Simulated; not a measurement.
**BF+ (doublet): one geometry, many settings**

Aim: run BF+ (doublet) at one geometry under a spread of methods and options, and see what each costs and gives.

Program: an electronic-structure code, Gaussian basis. Level of theory: the settings change from run to run. These are calculated values, not measurements.

6 further runs of the same task are left out: 1 that didn't finish, 5 set aside as unsound or not needed. Runs told in other sessions of the task aren't counted.

## (1) What is computed

The geometry is a PBE0/def2-TZVP stationary point (not a proven minimum).

2 atoms, charge 1, spin multiplicity 2.

Atoms are counted from 1 here; the program's logs count them from 0.

Bond lengths: B1–F2 1.212 Å.

## (2) HF (UHF)/6-31G

in.yaml

```yaml
crystal:
  periodic: [false, false, false]
  atoms:
    - {symbol: B, position_ang: [0.000000, 0.000000, 0.000000]}
    - {symbol: F, position_ang: [0.000000, 0.000000, 1.212300]}
basis:
  gaussian: {orbitals: 6-31G}
total_charge: 1
magnetization: {spin_polarized: true, initial_magnetization: 1}
hamiltonian: {xc: hf}
accuracy: high
output: {forces: true, orbitals: {seedname: orbitals}}
```

On the command line:

```sh
dft run in.yaml --threads 1 --pin off --events-out ev --progress --plain --max-ram 2393MiB
```

What it wrote:

```text
Functional definition: HF
  name "HF"
  cite "Fock, Z. Phys. 61, 126 (1930) doi:10.1007/BF01340294"
  parent pbe
  exchange = exact_x
  correlation = 0
354 factors; integrals over basis functions are off by at most 2.9e-9 eV
mean field evaluation 1: about -3358.1735 eV, gradient 4.5e1 eV
mean field evaluation 2: about -3358.1843 eV, gradient 4.5e1 eV
mean field evaluation 4: about -3365.6083 eV, gradient 2.5e0 eV
mean field evaluation 8: about -3365.6966 eV, gradient 1.8e-1 eV
mean field evaluation 16: about -3365.6971 eV, gradient 3.0e-8 eV
mean field -3365.69707864 eV, -123.6870862886 hartree, gradient 3.0e-8 eV, S^2 0.755758; 0 other end points of the search recorded, 0 dependent functions left out
the calculation of the forces begins
reference -3365.69707864 eV, -123.6870862886 hartree; 7, 6 occupied and 11, 12 virtual orbitals, 354 factors
Total energy: -3365.69707864 eV, -123.6870862886 hartree
Atom 0 at     0.000000     0.000000     0.000000 Å, force     0.000000    -0.000000    -2.747631 eV/Å
Atom 1 at     0.000000     0.000000     1.212300 Å, force    -0.000000     0.000000     2.747631 eV/Å
Dipole moment:    -0.000000    -0.000000    -0.878697 e Å
```

Wall time 0.18 s (1 thread of Arm Neoverse V1, shared host).

From the report: ⟨S²⟩ of the determinant 0.756 (pure doublet: 0.75).

## (3) BCCD(T)/def2-mTZVP

in.yaml

```yaml
crystal:
  periodic: [false, false, false]
  atoms:
    - {symbol: B, position_ang: [0.000000, 0.000000, 0.000000]}
    - {symbol: F, position_ang: [0.000000, 0.000000, 1.212300]}
basis:
  gaussian: {orbitals: def2-mTZVP}
total_charge: 1
magnetization: {spin_polarized: false, initial_magnetization: 1}
hamiltonian: {xc: {name: PBE}}
correlation: {method: bccd_t, electrons: outside_noble_gas}
```

The command is unchanged.

What it wrote, cut to the lines that bear on the results:

```text
Functional definition: PBE
  name "PBE"
  cite "Perdew, Burke & Ernzerhof, Phys. Rev. Lett. 77, 3865 (1996) doi:10.1103/PhysRevLett.77.3865"
  parent pbe
[...]
323 factors; integrals over basis functions are off by at most 7.6e-4 eV
[...]
mean field -3378.94127414 eV, -124.1738014960 hartree, gradient 2.9e-6 eV, S^2 0.750000; 0 other end points of the search recorded, 0 dependent functions left out
[...]
2 core orbitals not correlated: weight in the atoms' cores, before any rotation towards them, 1.000 or more for the frozen orbitals, at most 0.000 for the correlated occupied ones
reference -3368.08793192 eV, -123.7749485259 hartree; 5, 4 occupied and 31, 32 virtual orbitals, 323 factors
second order -6.75837738 eV of doubles, -0.46772332 eV of singles
cycle   1  -6.39422811 eV  change    8.0e-1 eV  update   1.1e-1
[...]
cycle  10  -6.72519808 eV  change    7.8e-6 eV  update   5.4e-6
perturbative correction -0.24310493 eV, -0.0089339415 hartree
Total energy: -3375.05623493 eV, -124.0310289384 hartree
```

It took 1.3 s on 1 thread of Arm Neoverse V1, shared host.

From the report: correlation -6.9683 eV; largest double amplitude 0.03.

## (4) NEVPT4(SD)(1,4)/6-31G

in.yaml

```yaml
crystal:
  periodic: [false, false, false]
  atoms:
    - {symbol: B, position_ang: [0.000000, 0.000000, 0.000000]}
    - {symbol: F, position_ang: [0.000000, 0.000000, 1.212300]}
basis:
  gaussian: {orbitals: 6-31G}
total_charge: 1
magnetization: {spin_polarized: false, initial_magnetization: 1}
correlation: {method: fic_nevpt4_sd, electrons: outside_noble_gas, active_space: {window: {electrons: 1, orbitals: 4}}}
accuracy: high
scf: {lower_state_search: off}
```

Launched as before.

What it wrote, cut to the lines that bear on the results:

```text
Functional definition: HF
  name "HF"
  cite "Fock, Z. Phys. 61, 126 (1930) doi:10.1007/BF01340294"
  parent pbe
[...]
354 factors; integrals over basis functions are off by at most 2.9e-9 eV
[...]
mean field -3365.66852835 eV, -123.6860370849 hartree, gradient 1.3e-8 eV, S^2 0.750000; 0 other end points of the search recorded, 0 dependent functions left out
reference -3365.66852835 eV, -123.6860370849 hartree; 7, 6 occupied and 11, 12 virtual orbitals, 354 factors
state -3365.66852835 eV, -123.6860370849 hartree
state -3365.66852835 eV, -123.6860370849 hartree; corrected -3369.88555082 eV, -123.8410098021 hartree
WARN: 3 active orbitals are nearly empty or full. The corrections depend on them more than the energy does, and are more stable in an active space without them
Total energy: -3369.88555082 eV, -123.8410098021 hartree
Checks for a lower state left out: stability, starts, cluster_reference, orbital_swaps, neighbouring_geometries, increment
```

It took 0.48 s on 1 thread of Arm Neoverse V1, shared host.

From the report: 2 determinants; active occupations 1.00, 0.00, 0.00, 0.00. The report marks this result as in doubt.

## (5) CCSDT(Q)/B on UHF/6-31G

in.yaml

```yaml
crystal:
  periodic: [false, false, false]
  atoms:
    - {symbol: B, position_ang: [0.000000, 0.000000, 0.000000]}
    - {symbol: F, position_ang: [0.000000, 0.000000, 1.212300]}
basis:
  gaussian: {orbitals: 6-31G}
total_charge: 1
magnetization: {spin_polarized: true, initial_magnetization: 1}
correlation: {method: ccsdt_q_b, electrons: outside_noble_gas}
```

Launched as before.

What it wrote:

```text
Functional definition: HF
  name "HF"
  cite "Fock, Z. Phys. 61, 126 (1930) doi:10.1007/BF01340294"
  parent pbe
  exchange = exact_x
  correlation = 0
344 factors; integrals over basis functions are off by at most 1.2e-7 eV
mean field evaluation 1: about -3358.1735 eV, gradient 4.5e1 eV
mean field evaluation 2: about -3358.1843 eV, gradient 4.5e1 eV
mean field evaluation 4: about -3365.6083 eV, gradient 2.5e0 eV
mean field evaluation 8: about -3365.6966 eV, gradient 1.8e-1 eV
mean field evaluation 16: about -3361.2995 eV, gradient 3.8e1 eV
mean field evaluation 32: about -3359.3240 eV, gradient 5.9e0 eV
mean field evaluation 64: about -3356.6350 eV, gradient 2.0e-3 eV
mean field evaluation 96: about -3354.7879 eV, gradient 1.6e0 eV
mean field -3365.69707863 eV, -123.6870862882 hartree, gradient 1.8e-6 eV, S^2 0.755758; 2 other end points of the search recorded, 0 dependent functions left out
2 core orbitals not correlated: weight in the atoms' cores, before any rotation towards them, 1.000 or more for the frozen orbitals, at most 0.000 for the correlated occupied ones
reference -3365.69707863 eV, -123.6870862882 hartree; 5, 4 occupied and 11, 12 virtual orbitals, 344 factors
second order -4.21764066 eV of doubles, -0.00000000 eV of singles
cycle   1  -3.94950732 eV  change    2.7e-1 eV  update   9.5e-2
cycle   2  -4.20270977 eV  change   -2.5e-1 eV  update   5.5e-2
cycle   3  -4.33331281 eV  change   -1.3e-1 eV  update   2.0e-2
cycle   4  -4.34485272 eV  change   -1.2e-2 eV  update   6.9e-3
cycle   5  -4.33867204 eV  change    6.2e-3 eV  update   3.9e-3
cycle   6  -4.33917994 eV  change   -5.1e-4 eV  update   1.9e-3
cycle   7  -4.34323213 eV  change   -4.1e-3 eV  update   1.0e-3
cycle   8  -4.34312533 eV  change    1.1e-4 eV  update   3.5e-4
cycle   9  -4.34296669 eV  change    1.6e-4 eV  update   1.1e-4
cycle  10  -4.34304942 eV  change   -8.3e-5 eV  update   5.9e-5
cycle  11  -4.34302339 eV  change    2.6e-5 eV  update   2.2e-5
cycle  12  -4.34302641 eV  change   -3.0e-6 eV  update   9.3e-6
cycle  13  -4.34302846 eV  change   -2.0e-6 eV  update   4.4e-6
cycle  14  -4.34302575 eV  change    2.7e-6 eV  update   1.4e-6
cycle  15  -4.34302468 eV  change    1.1e-6 eV  update   6.4e-7
perturbative correction -0.00189366 eV, -0.0000695907 hartree
Total energy: -3370.04199697 eV, -123.8467590922 hartree
```

Run time: 3.1 s. Hardware: 1 thread of Arm Neoverse V1, shared host.

From the report: ⟨S²⟩ of the determinant 0.756 (pure doublet: 0.75); correlation -4.3449 eV; T1 0.022; largest double amplitude 0.05.

## (6) CCSD on UHF/6-31G

in.yaml, as its differences from that of step 5:

```diff
@@ -9,2 +9,3 @@
 magnetization: {spin_polarized: true, initial_magnetization: 1}
-correlation: {method: ccsdt_q_b, electrons: outside_noble_gas}
+correlation: {method: ccsd, electrons: outside_noble_gas}
+output: {forces: true}
```

Launched as before.

What it wrote, cut to the lines that bear on the results:

```text
Functional definition: HF
  name "HF"
  cite "Fock, Z. Phys. 61, 126 (1930) doi:10.1007/BF01340294"
  parent pbe
[...]
201 factors; integrals over basis functions are off by at most 1.2e-4 eV
[...]
mean field -3365.69699451 eV, -123.6870831968 hartree, gradient 1.8e-6 eV, S^2 0.755758; 2 other end points of the search recorded, 0 dependent functions left out
2 core orbitals not correlated: weight in the atoms' cores, before any rotation towards them, 1.000 or more for the frozen orbitals, at most 0.000 for the correlated occupied ones
reference -3365.69699451 eV, -123.6870831968 hartree; 5, 4 occupied and 11, 12 virtual orbitals, 201 factors
second order -4.21757851 eV of doubles, -0.00000000 eV of singles
cycle   1  -3.94946448 eV  change    2.7e-1 eV  update   8.8e-2
[...]
cycle  11  -4.20304745 eV  change   -5.1e-7 eV  update   2.4e-6
[...]
Total energy: -3369.90004196 eV, -123.8415423416 hartree
Atom 0 at     0.000000     0.000000     0.000000 Å, force    -0.000000     0.000000    -4.073680 eV/Å
Atom 1 at     0.000000     0.000000     1.212300 Å, force    -0.000000    -0.000000     4.073680 eV/Å
Dipole moment:    -0.000000    -0.000000    -0.766162 e Å
```

Wall time 0.33 s (1 thread of Arm Neoverse V1, shared host).

From the report: ⟨S²⟩ of the determinant 0.756 (pure doublet: 0.75); correlation -4.2030 eV; T1 0.024; largest double amplitude 0.04.

## (7) MRCISD+Q(3,2)/6-31G*

in.yaml

```yaml
crystal:
  periodic: [false, false, false]
  atoms:
    - {symbol: B, position_ang: [0.000000, 0.000000, 0.000000]}
    - {symbol: F, position_ang: [0.000000, 0.000000, 1.212300]}
basis:
  gaussian: {orbitals: "6-31G*"}
total_charge: 1
magnetization: {spin_polarized: false, initial_magnetization: 1}
correlation: {method: fic_mrcisd_q, electrons: outside_noble_gas, active_space: {window: {electrons: 3, orbitals: 2}}}
```

The command is unchanged.

What it wrote, cut to the lines that bear on the results:

```text
Functional definition: HF
  name "HF"
  cite "Fock, Z. Phys. 61, 126 (1930) doi:10.1007/BF01340294"
  parent pbe
[...]
266 factors; integrals over basis functions are off by at most 9.7e-4 eV
[...]
mean field -3367.35045836 eV, -123.7478468724 hartree, gradient 2.7e-6 eV, S^2 0.750000; 0 other end points of the search recorded, 0 dependent functions left out
reference -3367.35045836 eV, -123.7478468724 hartree; 7, 6 occupied and 23, 24 virtual orbitals, 266 factors
state -3367.35045836 eV, -123.7478468724 hartree
contracted CI cycle   1: correlation 0.00000000 eV, 0.0000000000 hartree, residual 2.66e1 eV
contracted CI cycle   2: correlation -5.25514871 eV, -0.1931231529 hartree, residual 3.92e0 eV
contracted CI cycle   3: correlation -5.46078250 eV, -0.2006800553 hartree, residual 1.53e0 eV
contracted CI cycle   4: correlation -5.49130160 eV, -0.2018016117 hartree, residual 4.75e-1 eV
contracted CI cycle   5: correlation -5.49414374 eV, -0.2019060585 hartree, residual 1.34e-1 eV
contracted CI cycle   6: correlation -5.49434266 eV, -0.2019133684 hartree, residual 4.28e-2 eV
contracted CI cycle   7: correlation -5.49436574 eV, -0.2019142166 hartree, residual 1.24e-2 eV
contracted CI cycle   8: correlation -5.49436788 eV, -0.2019142954 hartree, residual 3.83e-3 eV
contracted CI cycle   9: correlation -5.49436812 eV, -0.2019143041 hartree, residual 1.43e-3 eV
state -3367.35045836 eV, -123.7478468724 hartree; corrected -3373.15920761 eV, -123.9613144701 hartree
WARN: 1 active orbitals are nearly empty or full. The corrections depend on them more than the energy does, and are more stable in an active space without them
Total energy: -3373.15920761 eV, -123.9613144701 hartree
```

It took 0.45 s on 1 thread of Arm Neoverse V1, shared host.

From the report: 1 determinant; active occupations 2.00, 1.00. The report marks this result as in doubt.

## (8) BCCD(T) on ROHF/6-31G

in.yaml

```yaml
crystal:
  periodic: [false, false, false]
  atoms:
    - {symbol: B, position_ang: [0.000000, 0.000000, 0.000000]}
    - {symbol: F, position_ang: [0.000000, 0.000000, 1.212300]}
basis:
  gaussian: {orbitals: 6-31G}
total_charge: 1
magnetization: {spin_polarized: false, initial_magnetization: 1}
correlation: {method: bccd_t, electrons: outside_noble_gas}
accuracy: high
output: {forces: true}
```

Launched as before.

What it wrote, cut to the lines that bear on the results:

```text
Functional definition: HF
  name "HF"
  cite "Fock, Z. Phys. 61, 126 (1930) doi:10.1007/BF01340294"
  parent pbe
[...]
354 factors; integrals over basis functions are off by at most 2.9e-9 eV
[...]
mean field -3365.66852835 eV, -123.6860370849 hartree, gradient 1.3e-8 eV, S^2 0.750000; 3 other end points of the search recorded, 0 dependent functions left out
[...]
2 core orbitals not correlated: weight in the atoms' cores, before any rotation towards them, 1.000 or more for the frozen orbitals, at most 0.000 for the correlated occupied ones
reference -3365.66852835 eV, -123.6860370849 hartree; 5, 4 occupied and 11, 12 virtual orbitals, 354 factors
second order -4.21121827 eV of doubles, -0.01244005 eV of singles
cycle   1  -3.93923262 eV  change    2.8e-1 eV  update   8.9e-2
[...]
cycle  22  -4.18611268 eV  change  -4.0e-11 eV  update  5.9e-10
perturbative correction -0.17901351 eV, -0.0065786252 hartree
[...]
Total energy: -3370.03365455 eV, -123.8464525138 hartree
Atom 0 at     0.000000     0.000000     0.000000 Å, force     0.000000    -0.000000    -4.320993 eV/Å
Atom 1 at     0.000000     0.000000     1.212300 Å, force    -0.000000     0.000000     4.320993 eV/Å
Dipole moment:    -0.000000    -0.000000    -0.747066 e Å
```

Wall time 0.84 s (1 thread of Arm Neoverse V1, shared host).

From the report: correlation -4.3651 eV; largest double amplitude 0.04.

## (9) CCSD on UHF/def2-TZVP

in.yaml

```yaml
crystal:
  periodic: [false, false, false]
  atoms:
    - {symbol: B, position_ang: [0.000000, 0.000000, 0.000000]}
    - {symbol: F, position_ang: [0.000000, 0.000000, 1.212300]}
basis:
  gaussian: {orbitals: def2-TZVP, point_charges: [{charge: 0.50, position_ang: [2.618, 0.659, -0.996]}]}
total_charge: 1
magnetization: {spin_polarized: true, initial_magnetization: 1}
correlation: {method: ccsd, electrons: outside_noble_gas}
scf: {lower_state_search: full}
output: {forces: true}
```

Same command.

What it wrote, cut to the lines that bear on the results:

```text
Functional definition: HF
  name "HF"
  cite "Fock, Z. Phys. 61, 126 (1930) doi:10.1007/BF01340294"
  parent pbe
[...]
407 factors; integrals over basis functions are off by at most 1.6e-3 eV
[...]
mean field -3366.32424129 eV, -123.7101340911 hartree, gradient 2.4e-6 eV, S^2 0.753769; 4 other end points of the search recorded, 0 dependent functions left out
2 core orbitals not correlated: weight in the atoms' cores, before any rotation towards them, 1.000 or more for the frozen orbitals, at most 0.000 for the correlated occupied ones
reference -3366.32424129 eV, -123.7101340911 hartree; 5, 4 occupied and 55, 56 virtual orbitals, 407 factors
second order -7.85303152 eV of doubles, -0.00000000 eV of singles
cycle   1  -7.65028430 eV  change    2.0e-1 eV  update   7.5e-2
[...]
cycle  11  -7.89707832 eV  change   -7.4e-6 eV  update   3.7e-6
[...]
Total energy: -3374.22131961 eV, -124.0003463665 hartree
Atom 0 at     0.000000     0.000000     0.000000 Å, force    -0.680644    -0.171331     0.361494 eV/Å
Atom 1 at     0.000000     0.000000     1.212300 Å, force    -0.058816    -0.014805    -0.052937 eV/Å
Dipole moment:    -0.074387    -0.018725    -0.695636 e Å
```

It took 5 s on 1 thread of Arm Neoverse V1, shared host.

From the report: ⟨S²⟩ of the determinant 0.754 (pure doublet: 0.75); correlation -7.8971 eV; T1 0.020; largest double amplitude 0.03.

## (10) BCCD(T) on ROHF/6-31++G**

in.yaml

```yaml
crystal:
  periodic: [false, false, false]
  atoms:
    - {symbol: B, position_ang: [0.000000, 0.000000, 0.000000]}
    - {symbol: F, position_ang: [0.000000, 0.000000, 1.212300]}
basis:
  gaussian: {orbitals: "6-31++G**"}
total_charge: 1
magnetization: {spin_polarized: false, initial_magnetization: 1}
correlation: {method: bccd_t, electrons: valence}
output: {forces: true}
```

Launched as before.

What it wrote, cut to the lines that bear on the results:

```text
Functional definition: HF
  name "HF"
  cite "Fock, Z. Phys. 61, 126 (1930) doi:10.1007/BF01340294"
  parent pbe
[...]
315 factors; integrals over basis functions are off by at most 9.6e-4 eV
[...]
mean field -3367.38507212 eV, -123.7491189047 hartree, gradient 7.3e-6 eV, S^2 0.750000; 3 other end points of the search recorded, 0 dependent functions left out
[...]
2 core orbitals not correlated: weight in the atoms' cores, before any rotation towards them, 1.000 or more for the frozen orbitals, at most 0.000 for the correlated occupied ones
reference -3367.38507212 eV, -123.7491189047 hartree; 5, 4 occupied and 31, 32 virtual orbitals, 315 factors
second order -5.66536423 eV of doubles, -0.00983090 eV of singles
cycle   1  -5.49112803 eV  change    1.8e-1 eV  update   8.2e-2
[...]
cycle  11  -5.71999416 eV  change   -1.3e-6 eV  update   3.0e-6
perturbative correction -0.20486983 eV, -0.0075288273 hartree
[...]
Total energy: -3373.30993610 eV, -123.9668536402 hartree
Atom 0 at     0.000000     0.000000     0.000000 Å, force    -0.000000    -0.000000    -1.402858 eV/Å
Atom 1 at     0.000000     0.000000     1.212300 Å, force    -0.000000     0.000000     1.402858 eV/Å
Dipole moment:     0.000000    -0.000000    -0.713119 e Å
```

Wall time 2 s (1 thread of Arm Neoverse V1, shared host).

From the report: correlation -5.9249 eV; largest double amplitude 0.03.

## (11) All runs side by side

Where basis and cores are those of an earlier FCI/6-31G run (-3370.0441 eV), and the records show the same count of frozen orbitals and kind of state, the miss against it is given; a blank cell means that this couldn't be shown. † marks a result that the program doubts.

```
                                        level         correlated  functions  energy (eV)  from FCI (meV)    time
                               HF (UHF)/6-31G                            18   -3365.6971          4347.0  0.18 s
         BCCD(T)/def2-mTZVP (on PBE orbitals)  outside noble gas         38   -3375.0562                   1.3 s
                      NEVPT4(SD)(1,4)/6-31G †  outside noble gas         18   -3369.8856           158.5  0.48 s
                      CCSDT(Q)/B on UHF/6-31G  outside noble gas         18   -3370.0420             2.1   3.1 s
                            CCSD on UHF/6-31G  outside noble gas         18   -3369.9000           144.1  0.33 s
                       MRCISD+Q(3,2)/6-31G* †  outside noble gas         30   -3373.1592                  0.45 s
                        BCCD(T) on ROHF/6-31G  outside noble gas         18   -3370.0337            10.4  0.84 s
CCSD on UHF/def2-TZVP (beside a point charge)  outside noble gas         62   -3374.2213                     5 s
                    BCCD(T) on ROHF/6-31++G**            valence         38   -3373.3099                     2 s
```

## (12) What came out

```
quantity                                               value
    runs                                                   9
quickest                              HF (UHF)/6-31G, 0.18 s
 slowest  CCSD on UHF/def2-TZVP (beside a point charge), 5 s
```

What this shows: Total energies in different bases, with other cores or another treatment of relativity can't be set against each other. CCSD on UHF/def2-TZVP (beside a point charge) took 28 times as long as HF (UHF)/6-31G; the jobs differ in more than the method. Among the correlated runs with a miss given, it spans +2 to +159 meV. Hartree-Fock, CASSCF and CASCI lack dynamic correlation by design.
